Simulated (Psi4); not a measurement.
**C4H4O (furan) at TPSS/def2-SVP**

Aim: the vertical ionisation energy of C4H4O (furan) at TPSS/def2-SVP, from 2 runs. The job is set up through a Python script.

Program for the calculation: Psi4 1.11.

2 further runs of the same task are left out: 2 set aside as unsound or not needed.

**What was measured.**

NIST CCCBDB quotes, for the gas: dipole moment 0.66 D.

The runs below are set against these values where they give the same quantity.

## (1) Starting point

C4H4O has 9 atoms, charge 0, and is taken as a singlet. SMILES: `c1ccoc1`. Geometry: relaxed at PBE0-D4/def2-TZVP.

Bond lengths: C1–C2 1.427 Å, C2–C3 1.353 Å, C3–O4 1.351 Å, C1–C5 1.353 Å, O4–C5 1.351 Å, C1–H6 1.078 Å, C2–H7 1.078 Å, C3–H8 1.077 Å, C5–H9 1.077 Å. Some angles: C1–C2–C3 106.0°, C2–C1–C5 106.0°, C2–C3–O4 110.5°, C3–O4–C5 107.0°, C1–C5–O4 110.5°, C1–C2–H7 127.6°, C3–C2–H7 126.5°, C2–C1–H6 127.6°, C5–C1–H6 126.5°, C2–C3–H8 133.4°.

## (2) Energy and gradient at TPSS/def2-SVP

File run.py:

```python
import psi4

psi4.set_memory('1600 MB')
psi4.set_num_threads(1)
psi4.set_output_file('output.dat', False)

geom = psi4.geometry("""
C      0.281100     0.977400    -0.084000
C      0.817600    -0.248800    -0.579600
C     -0.000500    -1.224800    -0.122600
O     -1.001000    -0.697400     0.616400
C     -0.817300     0.641100     0.630900
H      0.663600     1.973100    -0.240900
H      1.694300    -0.382300    -1.192800
H     -0.006600    -2.296600    -0.230700
H     -1.542600     1.212000     1.186300
symmetry c1
""")

psi4.set_options({
    'basis': 'def2-SVP',
    'puream': True,
    'e_convergence': 1e-09,
    'd_convergence': 1e-08,
    'scf_type': 'pk',
    'dft_radial_points': 99,
    'dft_spherical_points': 590,
})

e_tot = psi4.gradient('tpss', molecule=geom)
print('gradient / Eh bohr^-1')
print(e_tot.np.round(6))
```

Run with:

```bash
$ python run.py
```

output.dat:

```text
[...]
  Running in c1 symmetry.
[...]
  Nuclear repulsion =  161.791643893696119
[...]
  Multiplicity = 1
[...]
  Nalpha       = 18
  Nbeta        = 18
[...]
    Number of basis functions: 90
[...]
   @RKS iter   1:  -229.56053556621541    1.62032e-01   8.45074e-03 ADIIS/DIIS
[...]
   @RKS iter  12:  -229.89917986097404   -1.73372e-12   1.48259e-09 DIIS
[...]
    Orbital Energies [Eh]
    ---------------------
    Doubly Occupied:
       1A    -18.955317     2A    -10.042069     3A    -10.042064
       4A     -9.995842     5A     -9.995695     6A     -1.034765
       7A     -0.732657     8A     -0.683263     9A     -0.547644
      10A     -0.516387    11A     -0.493444    12A     -0.407710
      13A     -0.404201    14A     -0.367959    15A     -0.356405
      16A     -0.325246    17A     -0.248791    18A     -0.204036
[...]
  @RKS Final Energy:  -229.89917986097404
   => Energetics <=
    Nuclear Repulsion Energy =            161.7916438936961185
    One-Electron Energy =                -630.8491131711939488
    Two-Electron Energy =                 270.9825653895957771
    DFT Exchange-Correlation Energy =     -31.8242759730719911
    Empirical Dispersion Energy =           0.0000000000000000
    VV10 Nonlocal Energy =                  0.0000000000000000
    Total Energy =                       -229.8991798609740442
[...]
 Multipole Moments:
 ------------------------------------------------------------------------------------
     Multipole            Electronic (a.u.)      Nuclear  (a.u.)        Total (a.u.)
 ------------------------------------------------------------------------------------
 L = 1.  Multiply by 2.5417464519 to convert [e a0] to [Debye]
 Dipole X            :         -1.2634364            1.4060030            0.1425666
 Dipole Y            :         -0.8650767            0.9627536            0.0976770
 Dipole Z            :          0.7727387           -0.8599652           -0.0872265
 Magnitude           :                                                    0.1935833
[...]
  -Total Gradient:
     Atom            X                  Y                   Z
    ------   -----------------  -----------------  -----------------
       1       -0.009042490613    -0.005277155407     0.005703618534
       2       -0.008516420739    -0.006703556400     0.005055768042
       3        0.001922926688     0.011375016868    -0.000101625726
       4        0.011155857189     0.007566985883    -0.006796844728
       5        0.008695725544    -0.004045596325    -0.006436372155
       6       -0.003396103574    -0.008049857716     0.001483185510
       7       -0.007229645296     0.000752208405     0.005014645131
       8        0.000395680404     0.008604627634     0.000634353162
       9        0.006009186977    -0.004226709148    -0.004553449731
[...]
```

On the terminal:

```text
gradient / Eh bohr^-1
[[-0.009042 -0.005277  0.005704]
 [-0.008516 -0.006704  0.005056]
 [ 0.001923  0.011375 -0.000102]
 [ 0.011156  0.007567 -0.006797]
 [ 0.008696 -0.004046 -0.006436]
 [-0.003396 -0.00805   0.001483]
 [-0.00723   0.000752  0.005015]
 [ 0.000396  0.008605  0.000634]
 [ 0.006009 -0.004227 -0.004553]]
```

Run time: 52 s. Hardware: 1 thread of Intel Xeon Platinum 8488C (Sapphire Rapids), shared host; peak memory 0.93 GiB.

## (3) The doublet cation at the same level

File job.py:

```python
import psi4

psi4.set_memory('1600 MB')
psi4.set_num_threads(1)
psi4.set_output_file('psi4.out', False)

molecule = psi4.geometry("""
1 2
C      0.281100     0.977400    -0.084000
C      0.817600    -0.248800    -0.579600
C     -0.000500    -1.224800    -0.122600
O     -1.001000    -0.697400     0.616400
C     -0.817300     0.641100     0.630900
H      0.663600     1.973100    -0.240900
H      1.694300    -0.382300    -1.192800
H     -0.006600    -2.296600    -0.230700
H     -1.542600     1.212000     1.186300
units angstrom
symmetry c1
no_reorient
no_com
""")

psi4.set_options({
    'basis': 'def2-SVP',
    'reference': 'uks',
    'puream': True,
    'e_convergence': 1e-09,
    'd_convergence': 1e-08,
    'scf_type': 'pk',
    'dft_radial_points': 99,
    'dft_spherical_points': 590,
    'maxiter': 100,
})

e, wfn = psi4.gradient("tpss", molecule=molecule, return_wfn=True)
psi4.oeprop(wfn, "QUADRUPOLE", "LOWDIN_CHARGES", "DIPOLE", title="TPSS")
print('gradient / Eh bohr^-1')
print(e.np.round(6))
print(f'energy = {wfn.energy():.10f} Eh')
for k, v in sorted(psi4.core.scalar_variables().items()):
    print(f'{k:45s} {v:18.10f}')
```

Run with:

```bash
$ python job.py
```

psi4.out:

```text
[...]
  Running in c1 symmetry.
[...]
  Nuclear repulsion =  161.791643893696119
[...]
  Multiplicity = 2
[...]
  Nalpha       = 18
  Nbeta        = 17
[...]
    Number of basis functions: 90
[...]
   @UKS iter   1:  -229.39732936976208    3.25238e-01   6.18072e-03 ADIIS/DIIS
[...]
   @UKS iter  15:  -229.57456656735914   -7.10543e-13   6.61780e-09 DIIS
[...]
   @S^2 Observed:                7.583845547E-01
[...]
  @UKS Final Energy:  -229.57456656735914
   => Energetics <=
    Nuclear Repulsion Energy =            161.7916438936961185
    One-Electron Energy =                -621.2893211547766441
    Two-Electron Energy =                 261.4465150509813611
    DFT Exchange-Correlation Energy =     -31.5234043572599845
    Empirical Dispersion Energy =           0.0000000000000000
    VV10 Nonlocal Energy =                  0.0000000000000000
    Total Energy =                       -229.5745665673591418
[...]
  -Total Gradient:
     Atom            X                  Y                   Z
    ------   -----------------  -----------------  -----------------
       1       -0.055353069006     0.008107838016     0.038735504920
       2       -0.024449570861    -0.062725006003     0.010086129514
       3        0.032919508752     0.027219037405    -0.019627003048
       4        0.015201297346     0.010374436694    -0.009274021853
       5        0.036044275867     0.020042223066    -0.022591315729
       6       -0.004304128435    -0.009071513649     0.001989472192
       7       -0.008402751626     0.000349698323     0.005778825218
       8        0.000103967801     0.012126654926     0.001196446710
       9        0.008232373297    -0.006429249292    -0.006289031122
[...]
 Multipole Moments:
 ------------------------------------------------------------------------------------
     Multipole            Electronic (a.u.)      Nuclear  (a.u.)        Total (a.u.)
 ------------------------------------------------------------------------------------
 L = 1.  Multiply by 2.5417464519 to convert [e a0] to [Debye]
 Dipole X            :         10.4722221          -10.4197609            0.0524612
 Dipole Y            :          7.9570477           -7.9436527            0.0133950
 Dipole Z            :         -6.6786578            6.6542926           -0.0243652
 Magnitude           :                                                    0.0593740
 L = 2.  Multiply by 1.3450342976 to convert [e a0^2] to [Debye ang]
 Quadrupole XX       :        -95.7687981           79.2757924          -16.4930058
 Quadrupole XY       :         -7.6536238            5.9984662           -1.6551576
[...]
```

Standard output:

```text
gradient / Eh bohr^-1
[[-0.055353  0.008108  0.038736]
 [-0.02445  -0.062725  0.010086]
 [ 0.03292   0.027219 -0.019627]
 [ 0.015201  0.010374 -0.009274]
 [ 0.036044  0.020042 -0.022591]
 [-0.004304 -0.009072  0.001989]
 [-0.008403  0.00035   0.005779]
 [ 0.000104  0.012127  0.001196]
 [ 0.008232 -0.006429 -0.006289]]
energy = -229.5745665674 Eh
CURRENT ENERGY                                   -229.5745665674
CURRENT REFERENCE ENERGY                         -229.5745665674
DD SOLVATION ENERGY                                 0.0000000000
DFT FUNCTIONAL TOTAL ENERGY                      -229.5745665674
DFT TOTAL ENERGY                                 -229.5745665674
DFT VV10 ENERGY                                     0.0000000000
DFT XC ENERGY                                     -31.5234043573
GRID ELECTRONS ALPHA                               17.9999999391
GRID ELECTRONS BETA                                16.9999998960
GRID ELECTRONS TOTAL                               34.9999998352
NUCLEAR REPULSION ENERGY                          161.7916438937
ONE-ELECTRON ENERGY                              -621.2893211548
PCM POLARIZATION ENERGY                             0.0000000000
PE ENERGY                                           0.0000000000
SCF ITERATION ENERGY                             -229.5745665674
SCF ITERATIONS                                     15.0000000000
SCF TOTAL ENERGY                                 -229.5745665674
TWO-ELECTRON ENERGY                               261.4465150510
XC GRID RADIAL POINTS                              99.0000000000
XC GRID SPHERICAL POINTS                          590.0000000000
XC GRID TOTAL POINTS                           492437.0000000000
```

Wall time 92 s (1 thread of Intel Xeon Platinum 8488C (Sapphire Rapids), shared host); peak memory 0.93 GiB.

## (4) Summary of results

Level: TPSS/def2-SVP.

| quantity | value |
| --- | --- |
| singlet C4H4O: total energy | -229.89918 Eh |
| singlet C4H4O: dipole moment | 0.49 D |
| singlet C4H4O: HOMO energy | -5.55 eV |
| singlet C4H4O: LUMO energy | -0.31 eV |
| singlet C4H4O: HOMO–LUMO gap | 5.25 eV |
| singlet C4H4O: largest force on an atom | 0.776 eV/Å |
| doublet cation: total energy | -229.57457 Eh |
| doublet cation: HOMO energy (highest over α and β) | -13.59 eV |
| doublet cation: LUMO energy (lowest over α and β) | -12.09 eV |
| doublet cation: ⟨S²⟩ | 0.758 |
| doublet cation: largest force on an atom | 3.500 eV/Å |
| vertical ionisation energy (to the doublet cation) | 8.833 eV |

**Reading.** The vertical ionisation energy comes to 8.83 eV (852 kJ/mol). The largest force (singlet C4H4O) is 0.78 eV/Å: the shape isn't a stationary point for this species at this level. The negative HOMO energy of the first species, 5.55 eV, lies 3.28 eV below that difference. At TPSS/def2-SVP: The measured dipole moment is 0.66 D (NIST CCCBDB); the computed value is 0.17 D (25 %) too low.
